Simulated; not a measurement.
# AlH₃ (triplet): correlated methods under varied settings

Aim: run AlH₃ (triplet) at one geometry under a spread of methods and options, and see what each costs and gives.

Computed with an electronic-structure code, Gaussian basis. Level: the settings change from run to run.

32 further runs of the same task are left out: 2 for a mislabelled method, 8 for a known fault of the program, 10 that didn't finish, 12 set aside as unsound or not needed.

**1. The geometry**

The geometry is a PBE0/def2-TZVP stationary point (not a proven minimum).

4 atoms, charge 0, spin multiplicity 3.

Atoms are counted from 1 here; the program's logs count them from 0.

Bond lengths: Al1–H2 1.590 Å, Al1–H3 1.843 Å, Al1–H4 1.843 Å, H3–H4 0.841 Å. Angles: H2–Al1–H3 101.8°, H2–Al1–H4 101.8°, H3–Al1–H4 26.4°, Al1–H3–H4 76.8°, Al1–H4–H3 76.8°.

Coordinates:

```xyz
4
AlH3
Al    0.0000    0.0744   -0.0956
H     0.0000   -1.3724   -0.7540
H     0.4207   -0.3098    1.6570
H    -0.4207   -0.3098    1.6570
```

**2. MRCISD+Q(2,5)/6-31G***

in.yaml

```yaml
crystal:
  periodic: [false, false, false]
  atoms:
    - {symbol: Al, position_ang: [0.000000, 0.074413, -0.095633]}
    - {symbol: H, position_ang: [0.000000, -1.372409, -0.753982]}
    - {symbol: H, position_ang: [0.420650, -0.309773, 1.656991]}
    - {symbol: H, position_ang: [-0.420650, -0.309773, 1.656991]}
basis:
  gaussian: {orbitals: "6-31G*"}
magnetization: {spin_polarized: false, initial_magnetization: 2}
correlation: {method: fic_mrcisd_q, electrons: valence, active_space: {window: {electrons: 2, orbitals: 5}}}
scf: {lower_state_search: off}
```

Run with:

```
$ dft run in.yaml --threads 1 --pin off --events-out ev --progress --plain --max-ram 2393MiB
```

Standard output:

```text
Functional definition: HF
  name "HF"
  cite "Fock, Z. Phys. 61, 126 (1930) doi:10.1007/BF01340294"
  parent pbe
  exchange = exact_x
  correlation = 0
these checks for a lower state are left out or cut short: stability, starts, cluster_reference, orbital_swaps, neighbouring_geometries, increment
261 factors; integrals over basis functions are off by at most 8.8e-4 eV
mean field evaluation 1: about -6625.4954 eV, gradient 8.3e0 eV
mean field evaluation 2: about -6625.4977 eV, gradient 8.3e0 eV
mean field evaluation 4: about -6626.3468 eV, gradient 7.0e-1 eV
mean field evaluation 8: about -6626.3584 eV, gradient 2.2e-3 eV
mean field -6626.35835844 eV, -243.5141781655 hartree, gradient 1.6e-6 eV, S^2 2.000000; 0 other end points of the search recorded, 0 dependent functions left out
reference -6626.35835844 eV, -243.5141781655 hartree; 9, 7 occupied and 16, 18 virtual orbitals, 261 factors
state -6626.43222305 eV, -243.5168926401 hartree
contracted CI cycle   1: correlation 0.00000000 eV, 0.0000000000 hartree, residual 8.95e0 eV
contracted CI cycle   2: correlation -1.69654118 eV, -0.0623467385 hartree, residual 1.66e0 eV
contracted CI cycle   3: correlation -1.77852546 eV, -0.0653596050 hartree, residual 5.35e-1 eV
contracted CI cycle   4: correlation -1.78659261 eV, -0.0656560673 hartree, residual 1.41e-1 eV
contracted CI cycle   5: correlation -1.78731879 eV, -0.0656827540 hartree, residual 5.80e-2 eV
contracted CI cycle   6: correlation -1.78743366 eV, -0.0656869754 hartree, residual 2.04e-2 eV
contracted CI cycle   7: correlation -1.78744610 eV, -0.0656874325 hartree, residual 5.88e-3 eV
contracted CI cycle   8: correlation -1.78744712 eV, -0.0656874700 hartree, residual 1.87e-3 eV
contracted CI cycle   9: correlation -1.78744721 eV, -0.0656874735 hartree, residual 5.66e-4 eV
state -6626.43222305 eV, -243.5168926401 hartree; corrected -6628.31559875 eV, -243.5861054203 hartree
WARN: 1 active orbitals are nearly empty or full. The corrections depend on them more than the energy does, and are more stable in an active space without them
Total energy: -6628.31559875 eV, -243.5861054203 hartree
Checks for a lower state left out: stability, starts, cluster_reference, orbital_swaps, neighbouring_geometries, increment
```

It took 0.42 s on 1 thread of Intel Xeon 6975P-C, shared host.

From the report: 12 determinants; active occupations 1.00, 1.00, 0.00, 0.00, 0.00. 

**3. MRCISD+Q(relaxed)(4,5)/STO-3G**

in.yaml: that of step 2 with these lines changed.

```diff
@@ -8,5 +8,5 @@
 basis:
-  gaussian: {orbitals: "6-31G*"}
+  gaussian: {orbitals: STO-3G}
 magnetization: {spin_polarized: false, initial_magnetization: 2}
-correlation: {method: fic_mrcisd_q, electrons: valence, active_space: {window: {electrons: 2, orbitals: 5}}}
+correlation: {method: fic_mrcisd_q_relaxed, electrons: outside_noble_gas, active_space: {window: {electrons: 4, orbitals: 5}, states: [{multiplicity: 3, weights: [0.5, 1, 0.5, 0.5]}]}}
 scf: {lower_state_search: off}
```

Same command.

Standard output:

```text
Functional definition: HF
  name "HF"
  cite "Fock, Z. Phys. 61, 126 (1930) doi:10.1007/BF01340294"
  parent pbe
  exchange = exact_x
  correlation = 0
these checks for a lower state are left out or cut short: stability, starts, cluster_reference, orbital_swaps, neighbouring_geometries, increment
181 factors; integrals over basis functions are off by at most 2.7e-8 eV
mean field evaluation 1: about -6543.2247 eV, gradient 6.0e0 eV
mean field evaluation 2: about -6543.2414 eV, gradient 5.9e0 eV
mean field evaluation 4: about -6544.1329 eV, gradient 9.0e-1 eV
mean field evaluation 8: about -6544.1482 eV, gradient 1.4e-3 eV
mean field -6544.14818583 eV, -240.4930100465 hartree, gradient 1.2e-6 eV, S^2 2.000000; 0 other end points of the search recorded, 0 dependent functions left out
reference -6544.14818583 eV, -240.4930100465 hartree; 9, 7 occupied and 3, 5 virtual orbitals, 181 factors
state -6544.69531117 eV, -240.5131165316 hartree
state -6540.79652371 eV, -240.3698387353 hartree
state -6537.81645229 eV, -240.2603231304 hartree
state -6536.51917827 eV, -240.2126491895 hartree
contracted CI cycle   1: correlation 0.00000000 eV, 0.0000000000 hartree, residual 5.22e0 eV
contracted CI cycle   2: correlation -0.73826198 eV, -0.0271306272 hartree, residual 6.64e-1 eV
contracted CI cycle   3: correlation -0.75268789 eV, -0.0276607697 hartree, residual 1.43e-1 eV
contracted CI cycle   4: correlation -0.75364502 eV, -0.0276959436 hartree, residual 6.62e-2 eV
contracted CI cycle   5: correlation -0.75383528 eV, -0.0277029357 hartree, residual 2.59e-2 eV
contracted CI cycle   6: correlation -0.75385735 eV, -0.0277037466 hartree, residual 6.03e-3 eV
contracted CI cycle   7: correlation -0.75385840 eV, -0.0277037854 hartree, residual 1.31e-3 eV
contracted CI cycle   8: correlation -0.75385847 eV, -0.0277037877 hartree, residual 3.88e-4 eV
state -6544.69531117 eV, -240.5131165316 hartree; corrected -6545.46721827 eV, -240.5414835944 hartree
contracted CI cycle   1: correlation -0.00000000 eV, -0.0000000000 hartree, residual 5.37e0 eV
contracted CI cycle   2: correlation -0.78119835 eV, -0.0287085097 hartree, residual 9.34e-1 eV
contracted CI cycle   3: correlation -0.80896094 eV, -0.0297287662 hartree, residual 2.34e-1 eV
contracted CI cycle   4: correlation -0.81051568 eV, -0.0297859017 hartree, residual 4.31e-2 eV
contracted CI cycle   5: correlation -0.81058269 eV, -0.0297883644 hartree, residual 1.50e-2 eV
contracted CI cycle   6: correlation -0.81059273 eV, -0.0297887332 hartree, residual 6.71e-3 eV
contracted CI cycle   7: correlation -0.81059449 eV, -0.0297887979 hartree, residual 1.96e-3 eV
contracted CI cycle   8: correlation -0.81059461 eV, -0.0297888025 hartree, residual 5.40e-4 eV
state -6540.79652371 eV, -240.3698387353 hartree; corrected -6541.62679494 eV, -240.4003506400 hartree
contracted CI cycle   1: correlation 0.00000000 eV, 0.0000000000 hartree, residual 5.27e0 eV
contracted CI cycle   2: correlation -0.80598447 eV, -0.0296193829 hartree, residual 7.84e-1 eV
contracted CI cycle   3: correlation -0.83714868 eV, -0.0307646465 hartree, residual 4.24e-1 eV
contracted CI cycle   4: correlation -0.83682465 eV, -0.0307527387 hartree, residual 3.40e-1 eV
contracted CI cycle   5: correlation -0.84202702 eV, -0.0309439221 hartree, residual 1.64e-1 eV
contracted CI cycle   6: correlation -0.84307018 eV, -0.0309822575 hartree, residual 7.90e-2 eV
contracted CI cycle   7: correlation -0.84355393 eV, -0.0310000353 hartree, residual 5.60e-2 eV
contracted CI cycle   8: correlation -0.84381141 eV, -0.0310094973 hartree, residual 3.05e-2 eV
contracted CI cycle   9: correlation -0.84384689 eV, -0.0310108012 hartree, residual 9.76e-3 eV
contracted CI cycle  10: correlation -0.84385258 eV, -0.0310110103 hartree, residual 5.11e-3 eV
contracted CI cycle  11: correlation -0.84385417 eV, -0.0310110687 hartree, residual 2.68e-3 eV
contracted CI cycle  12: correlation -0.84385478 eV, -0.0310110913 hartree, residual 3.65e-3 eV
contracted CI cycle  13: correlation -0.84385457 eV, -0.0310110834 hartree, residual 7.39e-4 eV
state -6537.81645229 eV, -240.2603231304 hartree; corrected -6538.69285785 eV, -240.2925304407 hartree
contracted CI cycle   1: correlation 0.00000000 eV, 0.0000000000 hartree, residual 5.12e0 eV
contracted CI cycle   2: correlation -0.80591911 eV, -0.0296169811 hartree, residual 7.45e-1 eV
contracted CI cycle   3: correlation -0.85862664 eV, -0.0315539471 hartree, residual 6.97e-1 eV
contracted CI cycle   4: correlation -0.95781162 eV, -0.0351989276 hartree, residual 1.88e0 eV
contracted CI cycle   5: correlation -0.94849579 eV, -0.0348565772 hartree, residual 2.94e0 eV
contracted CI cycle   6: correlation -0.95572847 eV, -0.0351223734 hartree, residual 1.17e0 eV
contracted CI cycle   7: correlation -0.96784118 eV, -0.0355675074 hartree, residual 6.71e-1 eV
contracted CI cycle   8: correlation -0.96927514 eV, -0.0356202045 hartree, residual 3.57e-1 eV
contracted CI cycle   9: correlation -0.96888316 eV, -0.0356057993 hartree, residual 6.08e-1 eV
contracted CI cycle  10: correlation -0.94872112 eV, -0.0348648583 hartree, residual 1.41e0 eV
contracted CI cycle  11: correlation -0.95863858 eV, -0.0352293182 hartree, residual 3.57e-1 eV
contracted CI cycle  12: correlation -0.95830881 eV, -0.0352171992 hartree, residual 5.84e-1 eV
contracted CI cycle  13: correlation -0.96053446 eV, -0.0352989903 hartree, residual 8.37e-2 eV
contracted CI cycle  14: correlation -0.96075477 eV, -0.0353070867 hartree, residual 5.87e-2 eV
contracted CI cycle  15: correlation -0.96074906 eV, -0.0353068768 hartree, residual 4.32e-2 eV
contracted CI cycle  16: correlation -0.96078392 eV, -0.0353081580 hartree, residual 1.51e-2 eV
contracted CI cycle  17: correlation -0.96079434 eV, -0.0353085406 hartree, residual 1.68e-2 eV
contracted CI cycle  18: correlation -0.96079188 eV, -0.0353084505 hartree, residual 5.17e-3 eV
contracted CI cycle  19: correlation -0.96079328 eV, -0.0353085019 hartree, residual 4.89e-3 eV
contracted CI cycle  20: correlation -0.96079073 eV, -0.0353084081 hartree, residual 2.38e-2 eV
contracted CI cycle  21: correlation -0.96080673 eV, -0.0353089960 hartree, residual 4.06e-2 eV
contracted CI cycle  22: correlation -0.96078858 eV, -0.0353083291 hartree, residual 1.50e-2 eV
contracted CI cycle  23: correlation -0.96079131 eV, -0.0353084293 hartree, residual 1.69e-2 eV
contracted CI cycle  24: correlation -0.96079048 eV, -0.0353083990 hartree, residual 2.33e-3 eV
contracted CI cycle  25: correlation -0.96079058 eV, -0.0353084025 hartree, residual 1.85e-3 eV
contracted CI cycle  26: correlation -0.96079053 eV, -0.0353084008 hartree, residual 1.20e-2 eV
contracted CI cycle  27: correlation -0.96079060 eV, -0.0353084032 hartree, residual 2.76e-3 eV
contracted CI cycle  28: correlation -0.96079061 eV, -0.0353084037 hartree, residual 8.61e-4 eV
contracted CI cycle  29: correlation -0.96079062 eV, -0.0353084039 hartree, residual 9.54e-4 eV
contracted CI cycle  30: correlation -0.96079062 eV, -0.0353084040 hartree, residual 9.17e-4 eV
contracted CI cycle  31: correlation -0.96079062 eV, -0.0353084039 hartree, residual 3.51e-4 eV
contracted CI cycle  32: correlation -0.96079062 eV, -0.0353084040 hartree, residual 2.18e-4 eV
contracted CI cycle  33: correlation -0.96079063 eV, -0.0353084043 hartree, residual 1.54e-3 eV
contracted CI cycle  34: correlation -0.96079063 eV, -0.0353084042 hartree, residual 1.38e-3 eV
contracted CI cycle  35: correlation -0.96079062 eV, -0.0353084039 hartree, residual 2.11e-4 eV
contracted CI cycle  36: correlation -0.96079062 eV, -0.0353084039 hartree, residual 1.36e-4 eV
contracted CI cycle  37: correlation -0.96079062 eV, -0.0353084039 hartree, residual 6.27e-5 eV
state -6536.51917827 eV, -240.2126491895 hartree; corrected -6537.71070372 eV, -240.2564369421 hartree
Total energy: -6541.02487394 eV, -240.3782304515 hartree
Checks for a lower state left out: stability, starts, cluster_reference, orbital_swaps, neighbouring_geometries, increment
```

Wall time 0.48 s (1 thread of Intel Xeon 6975P-C, shared host).

From the report: 48 determinants; active occupations (of the averaged states) 1.75, 0.98, 0.61, 0.60, 0.06.

**4. CCSDT on ROHF/6-31G***

in.yaml

```yaml
crystal:
  periodic: [false, false, false]
  atoms:
    - {symbol: Al, position_ang: [0.000000, 0.074413, -0.095633]}
    - {symbol: H, position_ang: [0.000000, -1.372409, -0.753982]}
    - {symbol: H, position_ang: [0.420650, -0.309773, 1.656991]}
    - {symbol: H, position_ang: [-0.420650, -0.309773, 1.656991]}
basis:
  gaussian: {orbitals: "6-31G*"}
magnetization: {spin_polarized: false, initial_magnetization: 2}
correlation: {method: ccsdt, electrons: valence}
```

Same command.

Standard output:

```text
Functional definition: HF
  name "HF"
  cite "Fock, Z. Phys. 61, 126 (1930) doi:10.1007/BF01340294"
  parent pbe
  exchange = exact_x
  correlation = 0
456 factors; integrals over basis functions are off by at most 1.9e-7 eV
mean field evaluation 1: about -6625.4952 eV, gradient 8.3e0 eV
mean field evaluation 2: about -6625.4975 eV, gradient 8.3e0 eV
mean field evaluation 4: about -6626.3468 eV, gradient 7.0e-1 eV
mean field evaluation 8: about -6626.3584 eV, gradient 2.2e-3 eV
mean field evaluation 16: about -6626.3584 eV, gradient 1.8e-6 eV
mean field evaluation 32: about -6623.1613 eV, gradient 5.1e-3 eV
mean field -6626.35836254 eV, -243.5141783164 hartree, gradient 1.8e-6 eV, S^2 2.000000; 1 other end points of the search recorded, 0 dependent functions left out
determinant -6626.35836254 eV, -243.5141783164 hartree, with singles and doubles -6628.25934297 eV, -243.5840380584 hartree
determinant -6623.16131278 eV, -243.3966889048 hartree, with singles and doubles -6625.07586724 eV, -243.4670474833 hartree
5 core orbitals not correlated: weight in the atoms' cores, before any rotation towards them, 1.000 or more for the frozen orbitals, at most 0.000 for the correlated occupied ones
reference -6626.35836254 eV, -243.5141783164 hartree; 4, 2 occupied and 16, 18 virtual orbitals, 456 factors
second order -1.35889915 eV of doubles, -0.01385900 eV of singles
cycle   1  -1.72079114 eV  change   -3.5e-1 eV  update   5.5e-2
cycle   2  -1.92637524 eV  change   -2.1e-1 eV  update   2.6e-2
cycle   3  -1.94363892 eV  change   -1.7e-2 eV  update   9.4e-3
cycle   4  -1.94681551 eV  change   -3.2e-3 eV  update   3.9e-3
cycle   5  -1.94639553 eV  change    4.2e-4 eV  update   1.8e-3
cycle   6  -1.94656958 eV  change   -1.7e-4 eV  update   5.0e-4
cycle   7  -1.94683048 eV  change   -2.6e-4 eV  update   1.9e-4
cycle   8  -1.94680457 eV  change    2.6e-5 eV  update   9.3e-5
cycle   9  -1.94674454 eV  change    6.0e-5 eV  update   3.2e-5
cycle  10  -1.94676514 eV  change   -2.1e-5 eV  update   9.6e-6
cycle  11  -1.94676585 eV  change   -7.1e-7 eV  update   3.2e-6
cycle  12  -1.94676598 eV  change   -1.3e-7 eV  update   1.2e-6
cycle  13  -1.94676477 eV  change    1.2e-6 eV  update   4.6e-7
cycle  14  -1.94676474 eV  change    2.5e-8 eV  update   1.7e-7
Total energy: -6628.30512729 eV, -243.5857206012 hartree
```

It took 0.69 s on 1 thread of Intel Xeon 6975P-C, shared host.

From the report: correlation -1.9468 eV; T1 0.022; largest double amplitude 0.05.

**5. CASCI(6,8)/6-31G**

in.yaml: that of step 4 with these lines changed.

```diff
@@ -8,4 +8,4 @@
 basis:
-  gaussian: {orbitals: "6-31G*"}
+  gaussian: {orbitals: 6-31G}
 magnetization: {spin_polarized: false, initial_magnetization: 2}
-correlation: {method: ccsdt, electrons: valence}
+correlation: {active_space: {window: {electrons: 6, orbitals: 8}, fixed_orbitals: true}}
```

Launched as before.

Standard output:

```text
Functional definition: HF
  name "HF"
  cite "Fock, Z. Phys. 61, 126 (1930) doi:10.1007/BF01340294"
  parent pbe
  exchange = exact_x
  correlation = 0
234 factors; integrals over basis functions are off by at most 9.3e-4 eV
mean field evaluation 1: about -6625.0508 eV, gradient 7.9e0 eV
mean field evaluation 2: about -6625.0541 eV, gradient 7.9e0 eV
mean field evaluation 4: about -6625.8458 eV, gradient 6.6e-1 eV
mean field evaluation 8: about -6625.8584 eV, gradient 1.6e-3 eV
mean field -6625.85843013 eV, -243.4958061392 hartree, gradient 1.3e-6 eV, S^2 2.000000; 0 other end points of the search recorded, 0 dependent functions left out
reference -6625.85843013 eV, -243.4958061392 hartree; 9, 7 occupied and 10, 12 virtual orbitals, 234 factors
state -6626.22866797 eV, -243.5094121287 hartree
Total energy: -6626.22866797 eV, -243.5094121287 hartree
```

It took 0.18 s on 1 thread of Intel Xeon 6975P-C, shared host.

From the report: 1,560 determinants; active occupations 1.99, 1.99, 1.00, 1.00, 0.01, 0.01, 0.00, 0.00.

**6. CASSCF(4,4)/cc-pVDZ**

in.yaml: that of step 5 with these lines changed.

```diff
@@ -8,4 +8,6 @@
 basis:
-  gaussian: {orbitals: 6-31G}
+  gaussian: {orbitals: cc-pVDZ}
 magnetization: {spin_polarized: false, initial_magnetization: 2}
-correlation: {active_space: {window: {electrons: 6, orbitals: 8}, fixed_orbitals: true}}
+correlation: {active_space: {window: {electrons: 4, orbitals: 4}}}
+accuracy: high
+scf: {lower_state_search: full}
```

The command is unchanged.

Standard output:

```text
Functional definition: HF
  name "HF"
  cite "Fock, Z. Phys. 61, 126 (1930) doi:10.1007/BF01340294"
  parent pbe
  exchange = exact_x
  correlation = 0
696 factors; integrals over basis functions are off by at most 3.5e-9 eV
mean field evaluation 1: about -6626.0605 eV, gradient 8.4e0 eV
mean field evaluation 2: about -6626.0629 eV, gradient 8.4e0 eV
mean field evaluation 4: about -6626.9823 eV, gradient 7.0e-1 eV
mean field evaluation 8: about -6626.9956 eV, gradient 2.5e-3 eV
mean field evaluation 16: about -6610.9297 eV, gradient 2.5e1 eV
mean field evaluation 32: about -6626.5315 eV, gradient 5.2e0 eV
mean field evaluation 64: about -6626.9956 eV, gradient 5.7e-4 eV
mean field -6626.99558860 eV, -243.5375959420 hartree, gradient 3.3e-8 eV, S^2 2.000000; 4 other end points of the search recorded, 0 dependent functions left out
reference -6626.99558860 eV, -243.5375959420 hartree; 9, 7 occupied and 24, 26 virtual orbitals, 696 factors
state -6627.46515255 eV, -243.5548520989 hartree
Total energy: -6627.46515255 eV, -243.5548520989 hartree
```

It took 0.51 s on 1 thread of Intel Xeon 6975P-C, shared host.

From the report: 36 determinants; active occupations 1.98, 1.00, 1.00, 0.02.

[end of part 1 of 2]
